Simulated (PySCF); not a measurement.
For zinc-blende InP, Hartree–Fock (GTH pseudopotentials, Gaussian basis; PySCF) gives:

lattice parameter a: 5.978 Å
bulk modulus B0: 75.5 GPa
cohesive energy: 1.81 eV/atom

Problem. What does MP2 (PySCF, GTH pseudopotentials, Gaussian basis; In 4d electrons left out of the correlation) give for the same quantities?

Solution. 
- lattice constant a: 5.966 Å (0.2 % smaller, which is within the numerical uncertainty of about 0.02 Å, so no clear change)
- bulk modulus: 69.8 GPa (falls by 7.5 %)
- cohesive energy: 3.53 eV/atom (increases by 1.72 eV/atom)

For comparison: lattice constant a 5.858 Å (measured, static lattice: zero-point anharmonic expansion removed; as tabulated in Mejia-Rodriguez and Trickey (2018), arXiv:1807.09216); bulk modulus 72 GPa (measured, 0 K value with the zero-point phonon effect removed; as tabulated in Mejia-Rodriguez and Trickey (2018), arXiv:1807.09216).

Changes are worked out from the printed values.

Unless a cell is named, each level is at its own relaxed cell (Hartree–Fock 26.71, MP2 26.55 Å³/atom).

Levels without +SOC leave out spin–orbit coupling, which shifts energies and cells of such heavy elements.
